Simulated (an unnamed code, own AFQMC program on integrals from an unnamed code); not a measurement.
# BH₄+ (triplet): AFQMC on the coupled-cluster ladder, 6-31G

How near does AFQMC come to the top of the ladder for BH₄+ (triplet)?

Method: 6-31G, frozen cores; program: unnamed code, Gaussian basis, and an in-house AFQMC program on its integrals; all values are calculated.

To be run: Full CI; PBE (unrestricted); r2SCAN (unrestricted); PBE0 (unrestricted); B3LYP (unrestricted); wB97M-V (unrestricted); B2PLYP (unrestricted); CCSD(T) on UHF; Full CI; Full CI (quintet); CCSDT(Q) on UHF; CCSDTQ on UHF; Phaseless AFQMC, CISD trial on UHF; Phaseless AFQMC, single-determinant trial on UHF; Free-projection AFQMC, CISD trial on UHF; Phaseless AFQMC, first-order trial on UHF; Free-projection AFQMC, CID trial on UHF.

1 further run of the same task is left out (it didn't finish).

## (1) The system

The geometry is a PBE0/def2-TZVP stationary point (not a proven minimum) of the parent state, kept for this charge and spin.

5 atoms, charge 1, spin multiplicity 3.

Atoms are counted from 1 here; the program's logs count them from 0.

Bond lengths: B1–H2 1.220 Å, B1–H3 1.220 Å, B1–H4 1.220 Å, B1–H5 1.220 Å. Angles: H2–B1–H3 96.8°, H2–B1–H4 96.8°, H2–B1–H5 139.9°, H3–B1–H4 139.9°, H3–B1–H5 96.8°, H4–B1–H5 96.8°.

## (2) Full CI

Input file in.yaml:

```yaml
crystal:
  periodic: [false, false, false]
  atoms:
    - {symbol: B, position_ang: [0.000000, 0.000000, 0.000000]}
    - {symbol: H, position_ang: [0.414685, 0.812495, 0.810653]}
    - {symbol: H, position_ang: [-0.424327, -0.807694, 0.810461]}
    - {symbol: H, position_ang: [-0.412812, 0.808646, -0.815443]}
    - {symbol: H, position_ang: [0.422454, -0.813448, -0.805671]}
basis:
  gaussian: {orbitals: 6-31G}
total_charge: 1
magnetization: {spin_polarized: false, initial_magnetization: 2}
correlation: {method: fci, electrons: outside_noble_gas}
```

On the command line:

```console
dft run in.yaml --threads 1 --pin off --events-out ev --progress --plain --max-ram 1843MiB
```

What it wrote:

```text
Functional definition: HF
  name "HF"
  cite "Fock, Z. Phys. 61, 126 (1930) doi:10.1007/BF01340294"
  parent pbe
  exchange = exact_x
  correlation = 0
394 factors; integrals over basis functions are off by at most 6.2e-8 eV
mean field evaluation 1: about -717.9615 eV, gradient 1.0e1 eV
mean field evaluation 2: about -717.9634 eV, gradient 1.0e1 eV
mean field evaluation 4: about -718.6046 eV, gradient 7.9e-1 eV
mean field evaluation 8: about -718.6183 eV, gradient 1.1e-5 eV
mean field evaluation 16: about -718.6183 eV, gradient 1.2e-5 eV
mean field -718.61832009 eV, -26.4087361662 hartree, gradient 1.2e-6 eV, S^2 2.000000; 5 other end points of the search recorded, 0 dependent functions left out
mean field evaluation 32: about -718.0510 eV, gradient 8.7e0 eV
1 core orbitals not correlated: weight in the atoms' cores, before any rotation towards them, 1.000 or more for the frozen orbitals, at most 0.000 for the correlated occupied ones
reference -718.61832009 eV, -26.4087361662 hartree; 4, 2 occupied and 12, 14 virtual orbitals, 394 factors
state -720.66198198 eV, -26.4838393554 hartree
Total energy: -720.66198198 eV, -26.4838393554 hartree
```

It took 0.48 s on 1 thread of Intel Xeon 6975P-C (Granite Rapids), shared host.

From the report: 78,400 determinants, symmetry B2.

## (3) PBE (unrestricted)

Edit in.yaml of step 2 so:

```diff
@@ -11,3 +11,4 @@
 total_charge: 1
-magnetization: {spin_polarized: false, initial_magnetization: 2}
-correlation: {method: fci, electrons: outside_noble_gas}
+magnetization: {spin_polarized: true, initial_magnetization: 2}
+hamiltonian: {xc: {name: PBE}}
+output: {orbitals: {seedname: orbitals}}
```

The command is unchanged.

What it wrote:

```text
Functional definition: PBE
  name "PBE"
  cite "Perdew, Burke & Ernzerhof, Phys. Rev. Lett. 77, 3865 (1996) doi:10.1103/PhysRevLett.77.3865"
  parent pbe
  parameter kappa = 0.804
  parameter beta = 0.06672455060314922
  exchange = pbe_x(kappa = kappa, mu = beta*pi^2/3)
  correlation = pbe_c(beta = beta)
254 factors; integrals over basis functions are off by at most 2.5e-4 eV
mean field evaluation 1: about -721.3807 eV, gradient 1.7e1 eV
mean field evaluation 2: about -721.1607 eV, gradient 1.8e1 eV
mean field evaluation 4: about -723.1833 eV, gradient 6.8e0 eV
mean field evaluation 8: about -723.6573 eV, gradient 1.3e0 eV
mean field evaluation 16: about -723.6653 eV, gradient 9.1e-3 eV
mean field evaluation 32: about -723.5840 eV, gradient 1.9e-3 eV
mean field -723.66526560 eV, -26.5942079929 hartree, gradient 1.2e-5 eV, S^2 2.002316; 7 other end points of the search recorded, 0 dependent functions left out
reference -723.66528311 eV, -26.5942086365 hartree; 5, 3 occupied and 12, 14 virtual orbitals, 254 factors
Total energy: -723.66528311 eV, -26.5942086365 hartree
```

Run time: 0.57 s. Hardware: 1 thread of Intel Xeon 6975P-C (Granite Rapids), shared host.

From the report: ⟨S²⟩ of the determinant 2.002 (pure triplet: 2.00).

## (4) r2SCAN (unrestricted)

Edit in.yaml of step 3 so:

```diff
@@ -12,3 +12,2 @@
 magnetization: {spin_polarized: true, initial_magnetization: 2}
-hamiltonian: {xc: {name: PBE}}
-output: {orbitals: {seedname: orbitals}}
+hamiltonian: {xc: {name: r2SCAN}}
```

Launched as before.

What it wrote, cut to the lines that bear on the results:

```text
Functional definition: r2SCAN
  name "r2SCAN"
  cite "Furness, Kaplan, Ning, Perdew & Sun, J. Phys. Chem. Lett. 11, 8208 (2020) doi:10.1021/acs.jpclett.0c02405"
  cite "Furness, Kaplan, Ning, Perdew & Sun, J. Phys. Chem. Lett. 11, 9248 (2020) doi:10.1021/acs.jpclett.0c03077"
  parent r2scan
[...]
254 factors; integrals over basis functions are off by at most 2.5e-4 eV
[...]
mean field -724.36581215 eV, -26.6199526036 hartree, gradient 2.0e-6 eV, S^2 2.005394; 9 other end points of the search recorded, 0 dependent functions left out
reference -724.36581791 eV, -26.6199528154 hartree; 5, 3 occupied and 12, 14 virtual orbitals, 254 factors
Total energy: -724.36581791 eV, -26.6199528154 hartree
```

Run time: 1.8 s. Hardware: 1 thread of Intel Xeon 6975P-C (Granite Rapids), shared host.

From the report: ⟨S²⟩ of the determinant 2.005 (pure triplet: 2.00).

## (5) PBE0 (unrestricted)

Edit in.yaml of step 4 so:

```diff
@@ -12,2 +12,3 @@
 magnetization: {spin_polarized: true, initial_magnetization: 2}
-hamiltonian: {xc: {name: r2SCAN}}
+hamiltonian: {xc: {name: PBE0}}
+output: {orbitals: {seedname: orbitals}}
```

Launched as before.

What it wrote, cut to the lines that bear on the results:

```text
Functional definition: PBE0
  name "PBE0"
  cite "Adamo & Barone, J. Chem. Phys. 110, 6158 (1999) doi:10.1063/1.478522"
  cite "Perdew, Burke & Ernzerhof, Phys. Rev. Lett. 77, 3865 (1996) doi:10.1103/PhysRevLett.77.3865"
  parent pbe
[...]
254 factors; integrals over basis functions are off by at most 2.5e-4 eV
[...]
mean field -723.74700560 eV, -26.5972118824 hartree, gradient 3.3e-6 eV, S^2 2.004417; 5 other end points of the search recorded, 0 dependent functions left out
reference -723.74701879 eV, -26.5972123672 hartree; 5, 3 occupied and 12, 14 virtual orbitals, 254 factors
Total energy: -723.74701879 eV, -26.5972123672 hartree
```

Run time: 0.63 s. Hardware: 1 thread of Intel Xeon 6975P-C (Granite Rapids), shared host.

From the report: ⟨S²⟩ of the determinant 2.004 (pure triplet: 2.00).

## (6) B3LYP (unrestricted)

Edit in.yaml of step 5 so:

```diff
@@ -12,3 +12,2 @@
 magnetization: {spin_polarized: true, initial_magnetization: 2}
-hamiltonian: {xc: {name: PBE0}}
-output: {orbitals: {seedname: orbitals}}
+hamiltonian: {xc: {name: B3LYP}}
```

Launched as before.

What it wrote, cut to the lines that bear on the results:

```text
Functional definition: B3LYP
  name "B3LYP"
  cite "Stephens, Devlin, Chabalowski & Frisch, J. Phys. Chem. 98, 11623 (1994) doi:10.1021/j100096a001"
  cite "Becke, Phys. Rev. A 38, 3098 (1988) doi:10.1103/PhysRevA.38.3098"
  cite "Lee, Yang & Parr, Phys. Rev. B 37, 785 (1988) doi:10.1103/PhysRevB.37.785"
  cite "Vosko, Wilk & Nusair, Can. J. Phys. 58, 1200 (1980) doi:10.1139/p80-159"
[...]
254 factors; integrals over basis functions are off by at most 2.5e-4 eV
[...]
mean field -725.22023484 eV, -26.6513520586 hartree, gradient 8.8e-6 eV, S^2 2.004555; 7 other end points of the search recorded, 0 dependent functions left out
reference -725.22036849 eV, -26.6513569699 hartree; 5, 3 occupied and 12, 14 virtual orbitals, 254 factors
Total energy: -725.22036849 eV, -26.6513569699 hartree
```

It took 0.72 s on 1 thread of Intel Xeon 6975P-C (Granite Rapids), shared host.

From the report: ⟨S²⟩ of the determinant 2.005 (pure triplet: 2.00).

## (7) wB97M-V (unrestricted)

Edit in.yaml of step 6 so:

```diff
@@ -12,2 +12,3 @@
 magnetization: {spin_polarized: true, initial_magnetization: 2}
-hamiltonian: {xc: {name: B3LYP}}
+hamiltonian: {xc: {name: wB97M-V}}
+output: {orbitals: {seedname: orbitals}}
```

Launched as before.

What it wrote, cut to the lines that bear on the results:

```text
Functional definition: wB97M-V
  name "wB97M-V"
  cite "Mardirossian & Head-Gordon, J. Chem. Phys. 144, 214110 (2016) doi:10.1063/1.4952647"
  cite "Becke, J. Chem. Phys. 107, 8554 (1997) doi:10.1063/1.475007"
  cite "Vydrov & Van Voorhis, J. Chem. Phys. 133, 244103 (2010) doi:10.1063/1.3521275"
  # Of w^i u^j: cxij and so on, Table III.
[...]
  gx(w, u) = 1 - cx + cx01*u + cx10*w
  gss(w, u) = css00 + css04*u^4 + css10*w + css20*w^2 + css43*w^4*u^3
  gos(w, u) = cos00 + cos10*w + (cos20 + cos21*u)*w^2 + (cos60 + cos61*u)*w^6
[...]
      + integral(e_c_pw_mod_opposite_spin*gos(b97_w_opposite, b97_u_opposite)) + vv10(b, c)
254 factors; integrals over basis functions are off by at most 2.5e-4 eV
91 factors; integrals over basis functions are off by at most 4.2e-6 eV
[...]
mean field -723.81869375 eV, -26.5998463732 hartree, gradient 8.3e-6 eV, S^2 2.003060; 4 other end points of the search recorded, 0 dependent functions left out
reference -723.81871489 eV, -26.5998471503 hartree; 5, 3 occupied and 12, 14 virtual orbitals, 254 factors
Total energy: -723.81871489 eV, -26.5998471503 hartree
```

It took 1.8 s on 1 thread of Intel Xeon 6975P-C (Granite Rapids), shared host.

From the report: ⟨S²⟩ of the determinant 2.003 (pure triplet: 2.00).

## (8) B2PLYP (unrestricted)

Edit in.yaml of step 7 so:

```diff
@@ -12,3 +12,3 @@
 magnetization: {spin_polarized: true, initial_magnetization: 2}
-hamiltonian: {xc: {name: wB97M-V}}
-output: {orbitals: {seedname: orbitals}}
+hamiltonian: {xc: {name: B2PLYP}}
+correlation: {electrons: outside_noble_gas}
```

The command is unchanged.

What it wrote, cut to the lines that bear on the results:

```text
Functional definition: B2PLYP
  name "B2PLYP"
  cite "Grimme, J. Chem. Phys. 124, 034108 (2006) doi:10.1063/1.2148954"
  cite "Becke, Phys. Rev. A 38, 3098 (1988) doi:10.1103/PhysRevA.38.3098"
  cite "Lee, Yang & Parr, Phys. Rev. B 37, 785 (1988) doi:10.1103/PhysRevB.37.785"
[...]
254 factors; integrals over basis functions are off by at most 2.5e-4 eV
[...]
mean field -722.79026611 eV, -26.5620523547 hartree, gradient 2.4e-6 eV, S^2 2.009651; 2 other end points of the search recorded, 0 dependent functions left out
1 core orbitals not correlated: weight in the atoms' cores, before any rotation towards them, 1.000 or more for the frozen orbitals, at most 0.000 for the correlated occupied ones
reference -722.79035390 eV, -26.5620555808 hartree; 4, 2 occupied and 12, 14 virtual orbitals, 254 factors
second order -1.72473085 eV of doubles, -0.00000000 eV of singles
Total energy: -723.25603123 eV, -26.5791689070 hartree
```

It took 0.39 s on 1 thread of Intel Xeon 6975P-C (Granite Rapids), shared host.

From the report: ⟨S²⟩ of the determinant 2.010 (pure triplet: 2.00).

## (9) CCSD(T) on UHF

Edit in.yaml of step 8 so:

```diff
@@ -12,3 +12,2 @@
 magnetization: {spin_polarized: true, initial_magnetization: 2}
-hamiltonian: {xc: {name: B2PLYP}}
-correlation: {electrons: outside_noble_gas}
+correlation: {method: ccsd_t, electrons: outside_noble_gas, hamiltonian_folder: ham}
```

The command is unchanged.

What it wrote, cut to the lines that bear on the results:

```text
Functional definition: HF
  name "HF"
  cite "Fock, Z. Phys. 61, 126 (1930) doi:10.1007/BF01340294"
  parent pbe
[...]
254 factors; integrals over basis functions are off by at most 2.5e-4 eV
[...]
mean field -718.77614466 eV, -26.4145361121 hartree, gradient 3.7e-6 eV, S^2 2.016449; 5 other end points of the search recorded, 0 dependent functions left out
1 core orbitals not correlated: weight in the atoms' cores, before any rotation towards them, 1.000 or more for the frozen orbitals, at most 0.000 for the correlated occupied ones
reference -718.77614466 eV, -26.4145361121 hartree; 4, 2 occupied and 12, 14 virtual orbitals, 254 factors
second order -1.33172925 eV of doubles, -0.00000000 eV of singles
cycle   1  -1.66157453 eV  change   -3.3e-1 eV  update   4.6e-2
[...]
cycle  10  -1.84654825 eV  change    2.6e-6 eV  update   7.5e-7
perturbative correction -0.02725914 eV, -0.0010017549 hartree
Total energy: -720.64995204 eV, -26.4833972635 hartree
```

Wall time 0.21 s (1 thread of Intel Xeon 6975P-C (Granite Rapids), shared host).

From the report: ⟨S²⟩ of the determinant 2.016 (pure triplet: 2.00); correlation -1.8738 eV; T1 0.016; largest double amplitude 0.07.

This run also writes the integrals to the folder ham.

## (10) Full CI

Input file in.yaml:

```yaml
hamiltonian:
  integrals:
    folder: ../ham
correlation: {method: fci}
```

The command is unchanged.

What it wrote:

```text
Functional definition: HF
  name "HF"
  cite "Fock, Z. Phys. 61, 126 (1930) doi:10.1007/BF01340294"
  parent pbe
  exchange = exact_x
  correlation = 0
reference -718.77614466 eV, -26.4145361121 hartree; 4, 2 occupied and 12, 14 virtual orbitals, 254 factors
state -720.66237486 eV, -26.4838537935 hartree
Total energy: -720.66237486 eV, -26.4838537935 hartree
```

It took 0.99 s on 1 thread of Intel Xeon 6975P-C (Granite Rapids), shared host.

From the report: 54,656 determinants.

## (11) Full CI (quintet)

Input file in.yaml:

```yaml
crystal:
  periodic: [false, false, false]
  atoms:
    - {symbol: B, position_ang: [0.000000, 0.000000, 0.000000]}
    - {symbol: H, position_ang: [0.414685, 0.812495, 0.810653]}
    - {symbol: H, position_ang: [-0.424327, -0.807694, 0.810461]}
    - {symbol: H, position_ang: [-0.412812, 0.808646, -0.815443]}
    - {symbol: H, position_ang: [0.422454, -0.813448, -0.805671]}
basis:
  gaussian: {orbitals: 6-31G}
total_charge: 1
magnetization: {spin_polarized: false, initial_magnetization: 4}
correlation: {method: fci, electrons: outside_noble_gas}
```

Launched as before.

What it wrote:

```text
Functional definition: HF
  name "HF"
  cite "Fock, Z. Phys. 61, 126 (1930) doi:10.1007/BF01340294"
  parent pbe
  exchange = exact_x
  correlation = 0
394 factors; integrals over basis functions are off by at most 6.2e-8 eV
mean field evaluation 1: about -709.8847 eV, gradient 9.5e0 eV
mean field evaluation 2: about -709.8941 eV, gradient 9.5e0 eV
mean field evaluation 4: about -710.4443 eV, gradient 1.7e-1 eV
mean field evaluation 8: about -710.4444 eV, gradient 7.1e-7 eV
mean field -710.44438409 eV, -26.1083495589 hartree, gradient 2.7e-6 eV, S^2 6.000000; 0 other end points of the search recorded, 0 dependent functions left out
mean field evaluation 16: about -710.5622 eV, gradient 1.6e-4 eV
1 core orbitals not correlated: weight in the atoms' cores, before any rotation towards them, 1.000 or more for the frozen orbitals, at most 0.000 for the correlated occupied ones
reference -710.44438409 eV, -26.1083495589 hartree; 5, 1 occupied and 11, 15 virtual orbitals, 394 factors
state -712.06149581 eV, -26.1677773185 hartree
Total energy: -712.06149581 eV, -26.1677773185 hartree
```

It took 0.48 s on 1 thread of Intel Xeon 6975P-C (Granite Rapids), shared host.

From the report: 17,952 determinants, symmetry A2.

## (12) CCSDT(Q) on UHF

Edit in.yaml of step 11 so:

```diff
@@ -11,3 +11,3 @@
 total_charge: 1
-magnetization: {spin_polarized: false, initial_magnetization: 4}
-correlation: {method: fci, electrons: outside_noble_gas}
+magnetization: {spin_polarized: true, initial_magnetization: 2}
+correlation: {method: ccsdt_q, electrons: outside_noble_gas}
```

The command is unchanged.

What it wrote, cut to the lines that bear on the results:

```text
Functional definition: HF
  name "HF"
  cite "Fock, Z. Phys. 61, 126 (1930) doi:10.1007/BF01340294"
  parent pbe
[...]
394 factors; integrals over basis functions are off by at most 6.2e-8 eV
[...]
mean field -718.77617948 eV, -26.4145373921 hartree, gradient 3.8e-6 eV, S^2 2.016449; 5 other end points of the search recorded, 0 dependent functions left out
1 core orbitals not correlated: weight in the atoms' cores, before any rotation towards them, 1.000 or more for the frozen orbitals, at most 0.000 for the correlated occupied ones
reference -718.77617948 eV, -26.4145373921 hartree; 4, 2 occupied and 12, 14 virtual orbitals, 394 factors
second order -1.33175289 eV of doubles, -0.00000000 eV of singles
cycle   1  -1.66158722 eV  change   -3.3e-1 eV  update   4.8e-2
[...]
cycle  11  -1.88529554 eV  change    1.7e-7 eV  update   5.3e-7
perturbative correction -0.00073180 eV, -0.0000268930 hartree
Total energy: -720.66220682 eV, -26.4838476183 hartree
```

Run time: 1.1 s. Hardware: 1 thread of Intel Xeon 6975P-C (Granite Rapids), shared host.

From the report: ⟨S²⟩ of the determinant 2.016 (pure triplet: 2.00); correlation -1.8860 eV; T1 0.017; largest double amplitude 0.07.

## (13) CCSDTQ on UHF

Edit in.yaml of step 12 so:

```diff
@@ -12,2 +12,2 @@
 magnetization: {spin_polarized: true, initial_magnetization: 2}
-correlation: {method: ccsdt_q, electrons: outside_noble_gas}
+correlation: {method: ccsdtq, electrons: outside_noble_gas}
```

Launched as before.

What it wrote, cut to the lines that bear on the results:

```text
Functional definition: HF
  name "HF"
  cite "Fock, Z. Phys. 61, 126 (1930) doi:10.1007/BF01340294"
  parent pbe
[...]
394 factors; integrals over basis functions are off by at most 6.2e-8 eV
[...]
mean field -718.77617948 eV, -26.4145373921 hartree, gradient 3.8e-6 eV, S^2 2.016449; 5 other end points of the search recorded, 0 dependent functions left out
1 core orbitals not correlated: weight in the atoms' cores, before any rotation towards them, 1.000 or more for the frozen orbitals, at most 0.000 for the correlated occupied ones
reference -718.77617948 eV, -26.4145373921 hartree; 4, 2 occupied and 12, 14 virtual orbitals, 394 factors
second order -1.33175289 eV of doubles, -0.00000000 eV of singles
cycle   1  -1.66158722 eV  change   -3.3e-1 eV  update   4.8e-2
[...]
cycle  11  -1.88621072 eV  change   -7.7e-9 eV  update   7.1e-7
Total energy: -720.66239021 eV, -26.4838543577 hartree
```

Run time: 4.5 s. Hardware: 1 thread of Intel Xeon 6975P-C (Granite Rapids), shared host.

From the report: ⟨S²⟩ of the determinant 2.016 (pure triplet: 2.00); correlation -1.8862 eV; T1 0.017; largest double amplitude 0.07.

## (14) Phaseless AFQMC, CISD trial on UHF

It reads the integrals that the CCSD(T) run on this determinant wrote.

On the command line:

```console
afqmc ham --method phaseless --trial cisd --walkers 200 --populations 1 --least-time 40 --time-step 0.005 --steps-per-block 50 --equilibration-blocks 28 --max-blocks 300 --target-error 0.00029 --factor-cut 1e-05 --start spin_pure --seed 5880 --release-times 0.24,0.51,0.99,1.62,2.4 --release-step 0.03 --release-every 4 --taylor-order 6
```

What it wrote:

```text
orbitals 16  electrons 4 2  factors 111 of 254
reference energy -26.41453611 Eh
CCSD correlation -0.06785941 Eh in 11 cycles, weight of the determinant in the CISD state 0.9524
energy of the start -26.482318 Eh
 block  time / (1/Eh)  mean weight  energy / Eh
     1     0.250  1.0007  -26.482179
     2     0.500  0.9997  -26.482387
     3     0.750  0.9998  -26.482589
     4     1.000  0.9997  -26.483088
     5     1.250  1.0001  -26.483346
     6     1.500  1.0000  -26.483693
     7     1.750  0.9998  -26.483389
     8     2.000  0.9999  -26.483398
     9     2.250  0.9998  -26.483330
    10     2.500  0.9999  -26.483539
    13     3.250  1.0004  -26.483646
    17     4.250  1.0000  -26.483656
    21     5.250  0.9998  -26.483505
    25     6.250  1.0000  -26.483451
    29     7.250  0.9997  -26.483464
    33     8.250  1.0005  -26.483582
    37     9.250  1.0002  -26.483752
    41    10.250  1.0002  -26.483692
    45    11.250  0.9998  -26.483707
    49    12.250  0.9997  -26.483667
    53    13.250  0.9993  -26.483898
    57    14.250  0.9996  -26.483918
    61    15.250  0.9993  -26.483286
    65    16.250  1.0007  -26.483913
    69    17.250  1.0001  -26.483270
    73    18.250  0.9999  -26.484380
    77    19.250  0.9999  -26.483554
    81    20.250  0.9997  -26.483904
    85    21.250  0.9997  -26.483513
    89    22.250  0.9947  -26.483322
    93    23.250  1.0000  -26.482996
    97    24.250  1.0003  -26.483234
   101    25.250  0.9995  -26.483312
   105    26.250  1.0015  -26.486177
   109    27.250  1.0007  -26.483553
   113    28.250  0.9990  -26.483437
   117    29.250  0.9999  -26.483567
   121    30.250  1.0002  -26.483312
   125    31.250  1.0001  -26.483346
   129    32.250  1.0001  -26.483108
   133    33.250  1.0002  -26.482844
   137    34.250  0.9993  -26.483595
   141    35.250  1.0002  -26.482933
   145    36.250  0.9993  -26.483201
   149    37.250  0.9997  -26.482987
   153    38.250  1.0008  -26.484110
   157    39.250  1.0010  -26.483869
   161    40.250  1.0008  -26.483642
   165    41.250  1.0012  -26.483954
   169    42.250  1.0012  -26.483397
   173    43.250  1.0018  -26.483213
   177    44.250  1.0000  -26.483470
   181    45.250  1.0008  -26.482898
   185    46.250  0.9994  -26.482641
blocks merged  error / Eh  count
     1  0.000039  160
     2  0.000048  80
     4  0.000057  40
     8  0.000069  20
    16  0.000079  10
released: time / (1/Eh)  energy / Eh  error  mean overlap
  0.24  -26.483655  0.000075  1.0021
  0.51  -26.483690  0.000060  0.9995
  0.99  -26.483803  0.000062  0.9949
  1.62  -26.483769  0.000054  0.9992
  2.40  -26.483929  0.000068  1.0068
energy -26.483509 +/- 0.000069 Eh
```

Energy -720.6530 ± 0.0019 eV. The run doesn't count as converged. Caveats: constraint bias not in the error; halves of the run differ.

(Continued in part 2 of 2.)
